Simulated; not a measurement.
SnO2 (rutile): measured values beside static-lattice DFT from the program (plane waves, PAW), each functional on its own relaxed cell.

Basis and source of the measured values:
- a, c: room temperature; as given in Zenji Hiroi, Progress in Solid State Chemistry (2015), arXiv:1503.02262
- ε∞: temperature not stated; as given in Jiangang He, Cesare Franchini, Journal of Physics Condensed Matter (2017), arXiv:1706.08159
- K_Hill: temperature not stated; as given in Cormac Toher, Corey Oses, Jose J. Plata et al., Physical Review Materials (2017), arXiv:1611.05714
- C11, C12, C13, C33, C44: temperature not stated; as given in arXiv:1811.08464

```tsv
quantity	measured	PBEsol
a (Å)	…	4.769
c (Å)	…	3.212
ε∞	…	4.70
K_Hill (GPa)	…	191
C11 (GPa)	…	230
C12 (GPa)	…	161
C13 (GPa)	…	143
C33 (GPa)	…	404
C44 (GPa)	…	89.5
```

Complete the blanks.


- a (Å), measured: 4.737
- c (Å), measured: 3.186
- ε∞, measured: 4.06
- K_Hill (GPa), measured: 212
- C11 (GPa), measured: 262
- C12 (GPa), measured: 177
- C13 (GPa), measured: 156
- C33 (GPa), measured: 450
- C44 (GPa), measured: 103

Where the basis is not the static lattice, differences also hold thermal and zero-point effects, which the calculations leave out.

The cell was relaxed under the symmetry of its start. Scalar-relativistic: spin–orbit coupling is off unless named, which matters more the heavier the elements.

Potentials: the later of the program's two PAW sets.

The program is a plane-wave DFT code.
